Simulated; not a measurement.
# C4H10S2: one molecule under many settings

Aim: run C4H10S2 under a spread of inputs, and see what each costs and gives.

The runs use an electronic-structure code, Gaussian basis; the settings change from run to run.

## 1. The geometry

The structure was relaxed beforehand with PBE0-D4 in a triple-zeta def2 set.

SMILES `CCSSCC`, 16 atoms, charge 0, spin multiplicity 1.

Atoms are counted from 1 here; the program's logs count them from 0.

Bond lengths: C1–C2 1.512 Å, C1–H7 1.094 Å, C1–H8 1.092 Å, C1–H9 1.092 Å, C2–S3 1.816 Å, C2–H10 1.092 Å, C2–H11 1.095 Å, S3–S4 2.029 Å, S4–C5 1.816 Å, C5–C6 1.512 Å, C5–H12 1.092 Å, C5–H13 1.095 Å, C6–H14 1.092 Å, C6–H15 1.094 Å, C6–H16 1.092 Å. Angles: C2–C1–H7 110.5°, C2–C1–H8 110.5°, C2–C1–H9 111.0°, H7–C1–H8 108.1°, H7–C1–H9 108.5°, H8–C1–H9 108.2°, C1–C2–S3 114.1°, C1–C2–H10 111.7°, C1–C2–H11 111.5°, S3–C2–H10 108.5°, S3–C2–H11 103.3°, H10–C2–H11 107.1°, C2–S3–S4 103.6°, S3–S4–C5 103.6°, S4–C5–C6 114.1°, S4–C5–H12 108.5°, S4–C5–H13 103.3°, C6–C5–H12 111.7° and more.

## 2. wB97X-V/6-31++G**

Contents of in.yaml:

```yaml
crystal:
  periodic: [false, false, false]
  atoms:
    - {symbol: C, position_ang: [-1.107014, 2.417699, -0.945696]}
    - {symbol: C, position_ang: [-1.500120, 1.002466, -0.587449]}
    - {symbol: S, position_ang: [-0.465698, -0.272665, -1.363227]}
    - {symbol: S, position_ang: [1.363464, 0.028463, -0.537955]}
    - {symbol: C, position_ang: [1.309507, -0.950646, 0.990584]}
    - {symbol: C, position_ang: [1.192539, -2.440988, 0.764877]}
    - {symbol: H, position_ang: [-1.765156, 3.135582, -0.448288]}
    - {symbol: H, position_ang: [-0.082311, 2.622145, -0.629151]}
    - {symbol: H, position_ang: [-1.169497, 2.579747, -2.023362]}
    - {symbol: H, position_ang: [-1.495867, 0.842542, 0.492968]}
    - {symbol: H, position_ang: [-2.506990, 0.763112, -0.945037]}
    - {symbol: H, position_ang: [0.499203, -0.571499, 1.617137]}
    - {symbol: H, position_ang: [2.250032, -0.693098, 1.488636]}
    - {symbol: H, position_ang: [2.037741, -2.815886, 0.184718]}
    - {symbol: H, position_ang: [1.164873, -2.972151, 1.720397]}
    - {symbol: H, position_ang: [0.275286, -2.674843, 0.220848]}
basis:
  gaussian: {orbitals: "6-31++G**"}
hamiltonian: {xc: {name: wB97X-V}}
```

Command:

```sh
> dft run in.yaml --threads 2 --pin off --events-out ev --progress --plain --max-ram 22528MiB --backend cpu
```

What it wrote:

```text
Functional definition: wB97X-V
  name "wB97X-V"
  cite "Mardirossian & Head-Gordon, Phys. Chem. Chem. Phys. 16, 9904 (2014) doi:10.1039/C3CP54374A"
  cite "Becke, J. Chem. Phys. 107, 8554 (1997) doi:10.1063/1.475007"
  cite "Vydrov & Van Voorhis, J. Chem. Phys. 133, 244103 (2010) doi:10.1063/1.3521275"
  parameter omega = 0.3/bohr
  parameter cx = 0.167
  parameter cx1 = 0.603
  parameter cx2 = 1.194
  parameter css0 = 0.556
  parameter css1 = -0.257
  parameter cos0 = 1.219
  parameter cos1 = -1.850
  parameter b = 6.0
  parameter c = 0.01
  exchange = spin_sum(e_x_unif_sr(omega)*poly(b97_u_x, 1 - cx, cx1, cx2)) + cx*exact_x_sr(omega) + exact_x_lr(omega)
  correlation = spin_sum(e_c_pw_same_spin*poly(b97_u_same, css0, css1))
      + integral(e_c_pw_opposite_spin*poly(b97_u_opposite, cos0, cos1)) + vv10(b, c)
1922 factors; their error is unknown
472 factors; integrals over basis functions are off by at most 1.2e-5 eV
mean field evaluation 1: about -25970.1914 eV, gradient 5.5e1 eV
mean field evaluation 2: about -25973.3059 eV, gradient 4.2e1 eV
mean field evaluation 4: about -25977.4029 eV, gradient 1.6e0 eV
mean field evaluation 8: about -25977.4123 eV, gradient 6.1e-2 eV
mean field evaluation 16: about -25977.4419 eV, gradient 8.6e-5 eV
mean field -25977.44194558 eV, -954.6533833575 hartree, gradient 2.3e-5 eV, S^2 0.000000; 0 other end points of the search recorded, 0 dependent functions left out
reference -25977.44194004 eV, -954.6533831539 hartree; 33, 33 occupied and 149, 149 virtual orbitals, 1922 factors
Total energy: -25977.44194004 eV, -954.6533831539 hartree
```

Wall time 12 s (2 threads of AMD EPYC 7R13, shared host).

## 3. HSE06/def2-mTZVPP

in.yaml, as its differences from that of step 2:

```diff
@@ -20,3 +20,3 @@
 basis:
-  gaussian: {orbitals: "6-31++G**"}
-hamiltonian: {xc: {name: wB97X-V}}
+  gaussian: {orbitals: def2-mTZVPP}
+hamiltonian: {xc: {name: HSE06}}
```

Launched as before.

What it wrote (excerpt; [...] marks lines left out):

```text
Functional definition: HSE06
  name "HSE06"
  cite "Heyd, Scuseria & Ernzerhof, J. Chem. Phys. 118, 8207 (2003) doi:10.1063/1.1564060"
  cite "Krukau, Vydrov, Izmaylov & Scuseria, J. Chem. Phys. 125, 224106 (2006) doi:10.1063/1.2404663"
  cite "Heyd & Scuseria, J. Chem. Phys. 120, 7274 (2004) doi:10.1063/1.1668634"
  cite "Ernzerhof & Perdew, J. Chem. Phys. 109, 3313 (1998) doi:10.1063/1.476928"
  cite "Perdew, Burke & Ernzerhof, Phys. Rev. Lett. 77, 3865 (1996) doi:10.1103/PhysRevLett.77.3865"
  parent pbe
[...]
  # The whole range is PBE's own exchange, as in plane waves. The composition of these papers is wPBEh.
[...]
1824 factors; their error is unknown
134 factors; integrals over basis functions are off by at most 2.6e-7 eV
[...]
mean field -25970.64848825 eV, -954.4037284053 hartree, gradient 6.5e-5 eV, S^2 0.000000; 0 other end points of the search recorded, 0 dependent functions left out
reference -25970.64853037 eV, -954.4037299531 hartree; 33, 33 occupied and 147, 147 virtual orbitals, 1824 factors
Total energy: -25970.64853037 eV, -954.4037299531 hartree
```

Wall time 4.5 s (2 threads of AMD EPYC 7R13, shared host).

## 4. BLYP/def2-TZVPD

This run has D3(BJ) with three-body dispersion.

in.yaml, as its differences from that of step 3:

```diff
@@ -20,3 +20,4 @@
 basis:
-  gaussian: {orbitals: def2-mTZVPP}
-hamiltonian: {xc: {name: HSE06}}
+  gaussian: {orbitals: def2-TZVPD}
+hamiltonian: {xc: {name: BLYP}, dispersion: d3bjatm}
+output: {forces: true}
```

Command:

```sh
> dft run in.yaml --threads 2 --pin off --events-out ev --progress --plain --max-ram 22528MiB --backend cuda --devices 0, --max-vram 18GiB
```

What it wrote (excerpt; [...] marks lines left out):

```text
Functional definition: BLYP
  name "BLYP"
  cite "Becke, Phys. Rev. A 38, 3098 (1988) doi:10.1103/PhysRevA.38.3098"
  cite "Lee, Yang & Parr, Phys. Rev. B 37, 785 (1988) doi:10.1103/PhysRevB.37.785"
[...]
1792 factors; their error is unknown
[...]
mean field -25981.96140681 eV, -954.8194704941 hartree, gradient 1.9e-5 eV, S^2 0.000000; 0 other end points of the search recorded, 0 dependent functions left out
[...]
reference -25981.96188293 eV, -954.8194879915 hartree; 33, 33 occupied and 297, 297 virtual orbitals, 1792 factors
Total energy: -25982.85553651 eV, -954.8523291546 hartree
Atom 0 at    -1.107014     2.417699    -0.945696 Å, force     0.043838     0.263745    -0.036746 eV/Å
Atom 1 at    -1.500120     1.002466    -0.587449 Å, force    -0.332636     0.069177     0.221938 eV/Å
Atom 2 at    -0.465698    -0.272665    -1.363227 Å, force    -0.271821    -0.557278    -0.598891 eV/Å
[...]
Atom 6 at    -1.765156     3.135582    -0.448288 Å, force    -0.105704     0.140457     0.080831 eV/Å
Atom 7 at    -0.082311     2.622145    -0.629151 Å, force     0.152869     0.051375     0.044917 eV/Å
Atom 8 at    -1.169497     2.579747    -2.023362 Å, force    -0.008050     0.039938    -0.177652 eV/Å
Atom 9 at    -1.495867     0.842542     0.492968 Å, force    -0.015281    -0.012070     0.178944 eV/Å
Atom 10 at    -2.506990     0.763112    -0.945037 Å, force    -0.172115    -0.030318    -0.043876 eV/Å
Atom 11 at     0.499203    -0.571499     1.617137 Å, force    -0.125172     0.050751     0.118251 eV/Å
Atom 12 at     2.250032    -0.693098     1.488636 Å, force     0.146068     0.037293     0.098662 eV/Å
Atom 13 at     2.037741    -2.815886     0.184718 Å, force     0.137031    -0.075134    -0.094673 eV/Å
Atom 14 at     1.164873    -2.972151     1.720397 Å, force    -0.007738    -0.109229     0.159304 eV/Å
Atom 15 at     0.275286    -2.674843     0.220848 Å, force    -0.137354    -0.056205    -0.078213 eV/Å
Dipole moment:    -0.177891     0.048396     0.376711 e Å
```

It took 4 s on 1 × H100 (card shared with other runs) with 2 threads of AMD EPYC 7R13, shared host; peak host memory 0.86 GiB.

Largest force 0.862 eV/Å, dipole 2.01 D.

## 5. PBE0-DH/def2-SVP

Options: atoms shaken by 0.15 Å, high accuracy, the search for lower states set to off.

Contents of in.yaml:

```yaml
crystal:
  periodic: [false, false, false]
  atoms:
    - {symbol: C, position_ang: [-1.107117, 2.402119, -0.833239]}
    - {symbol: C, position_ang: [-1.613537, 1.060339, -0.535923]}
    - {symbol: S, position_ang: [-0.464279, -0.220109, -1.287915]}
    - {symbol: S, position_ang: [1.559140, -0.024710, -0.610879]}
    - {symbol: C, position_ang: [1.153619, -0.841161, 1.052763]}
    - {symbol: C, position_ang: [1.056528, -2.500156, 0.522733]}
    - {symbol: H, position_ang: [-1.681276, 3.020107, -0.540876]}
    - {symbol: H, position_ang: [-0.014070, 2.594693, -0.576482]}
    - {symbol: H, position_ang: [-1.255827, 2.826414, -1.833933]}
    - {symbol: H, position_ang: [-1.562935, 0.728248, 0.583748]}
    - {symbol: H, position_ang: [-2.491270, 0.605668, -1.096985]}
    - {symbol: H, position_ang: [0.140333, -0.611404, 1.748851]}
    - {symbol: H, position_ang: [2.179685, -0.579559, 1.583269]}
    - {symbol: H, position_ang: [1.991409, -2.580902, 0.351599]}
    - {symbol: H, position_ang: [1.311500, -3.107510, 1.829865]}
    - {symbol: H, position_ang: [0.218679, -2.833092, 0.374082]}
basis:
  gaussian: {orbitals: def2-SVP}
hamiltonian: {xc: {name: PBE0-DH}}
accuracy: high
scf: {lower_state_search: off}
```

Command:

```sh
> dft run in.yaml --threads 2 --pin off --events-out ev --progress --plain --max-ram 22528MiB --backend cpu
```

What it wrote (excerpt; [...] marks lines left out):

```text
Functional definition: PBE0-DH
  name "PBE0-DH"
  cite "Brémond & Adamo, J. Chem. Phys. 135, 024106 (2011) doi:10.1063/1.3604569"
  cite "Perdew, Burke & Ernzerhof, Phys. Rev. Lett. 77, 3865 (1996) doi:10.1103/PhysRevLett.77.3865"
[...]
3451 factors; integrals over basis functions are off by at most 9.2e-9 eV
[...]
mean field -25947.43815082 eV, -953.5507642373 hartree, gradient 3.1e-8 eV, S^2 0.000000; 0 other end points of the search recorded, 0 dependent functions left out
14 core orbitals not correlated: weight in the atoms' cores, before any rotation towards them, 1.000 or more for the frozen orbitals, at most 0.000 for the correlated occupied ones
reference -25947.43815282 eV, -953.5507643110 hartree; 19, 19 occupied and 109, 109 virtual orbitals, 3451 factors
second order -29.25614108 eV of doubles, -0.00000000 eV of singles
Total energy: -25951.09517046 eV, -953.6851572303 hartree
Checks for a lower state left out: stability, starts, cluster_reference, orbital_swaps, neighbouring_geometries, increment
```

Run time: 9 s. Hardware: 2 threads of AMD EPYC 7R13, shared host.

## 6. BLYP/def2-TZVP

Contents of in.yaml:

```yaml
crystal:
  periodic: [false, false, false]
  atoms:
    - {symbol: C, position_ang: [-1.107014, 2.417699, -0.945696]}
    - {symbol: C, position_ang: [-1.500120, 1.002466, -0.587449]}
    - {symbol: S, position_ang: [-0.465698, -0.272665, -1.363227]}
    - {symbol: S, position_ang: [1.363464, 0.028463, -0.537955]}
    - {symbol: C, position_ang: [1.309507, -0.950646, 0.990584]}
    - {symbol: C, position_ang: [1.192539, -2.440988, 0.764877]}
    - {symbol: H, position_ang: [-1.765156, 3.135582, -0.448288]}
    - {symbol: H, position_ang: [-0.082311, 2.622145, -0.629151]}
    - {symbol: H, position_ang: [-1.169497, 2.579747, -2.023362]}
    - {symbol: H, position_ang: [-1.495867, 0.842542, 0.492968]}
    - {symbol: H, position_ang: [-2.506990, 0.763112, -0.945037]}
    - {symbol: H, position_ang: [0.499203, -0.571499, 1.617137]}
    - {symbol: H, position_ang: [2.250032, -0.693098, 1.488636]}
    - {symbol: H, position_ang: [2.037741, -2.815886, 0.184718]}
    - {symbol: H, position_ang: [1.164873, -2.972151, 1.720397]}
    - {symbol: H, position_ang: [0.275286, -2.674843, 0.220848]}
basis:
  gaussian: {orbitals: def2-TZVP}
hamiltonian: {xc: {name: BLYP}}
output: {forces: true}
```

Launched as before.

What it wrote (excerpt; [...] marks lines left out):

```text
Functional definition: BLYP
  name "BLYP"
  cite "Becke, Phys. Rev. A 38, 3098 (1988) doi:10.1103/PhysRevA.38.3098"
  cite "Lee, Yang & Parr, Phys. Rev. B 37, 785 (1988) doi:10.1103/PhysRevB.37.785"
[...]
1682 factors; their error is unknown
[...]
mean field -25981.90715832 eV, -954.8174768991 hartree, gradient 3.1e-5 eV, S^2 0.000000; 0 other end points of the search recorded, 0 dependent functions left out
[...]
reference -25981.90760911 eV, -954.8174934654 hartree; 33, 33 occupied and 225, 225 virtual orbitals, 1682 factors
Total energy: -25981.90760911 eV, -954.8174934654 hartree
Atom 0 at    -1.107014     2.417699    -0.945696 Å, force     0.021436     0.299010    -0.040081 eV/Å
Atom 1 at    -1.500120     1.002466    -0.587449 Å, force    -0.355059     0.075550     0.213941 eV/Å
Atom 2 at    -0.465698    -0.272665    -1.363227 Å, force    -0.295028    -0.568249    -0.654169 eV/Å
[...]
Atom 6 at    -1.765156     3.135582    -0.448288 Å, force    -0.111183     0.158657     0.081654 eV/Å
Atom 7 at    -0.082311     2.622145    -0.629151 Å, force     0.153583     0.073477     0.045337 eV/Å
Atom 8 at    -1.169497     2.579747    -2.023362 Å, force    -0.012639     0.057734    -0.186919 eV/Å
Atom 9 at    -1.495867     0.842542     0.492968 Å, force    -0.035596    -0.005873     0.187959 eV/Å
Atom 10 at    -2.506990     0.763112    -0.945037 Å, force    -0.190031    -0.031404    -0.044933 eV/Å
Atom 11 at     0.499203    -0.571499     1.617137 Å, force    -0.119650     0.048577     0.140551 eV/Å
Atom 12 at     2.250032    -0.693098     1.488636 Å, force     0.158447     0.039885     0.111439 eV/Å
Atom 13 at     2.037741    -2.815886     0.184718 Å, force     0.145287    -0.093926    -0.093171 eV/Å
Atom 14 at     1.164873    -2.972151     1.720397 Å, force    -0.006639    -0.126234     0.167755 eV/Å
Atom 15 at     0.275286    -2.674843     0.220848 Å, force    -0.140295    -0.077709    -0.073912 eV/Å
Dipole moment:    -0.171464     0.046646     0.363099 e Å
```

Wall time 5.5 s (2 threads of AMD EPYC 7R13, shared host).

Largest force 0.915 eV/Å, dipole 1.94 D.

(Part 1 of 2 ends here.)
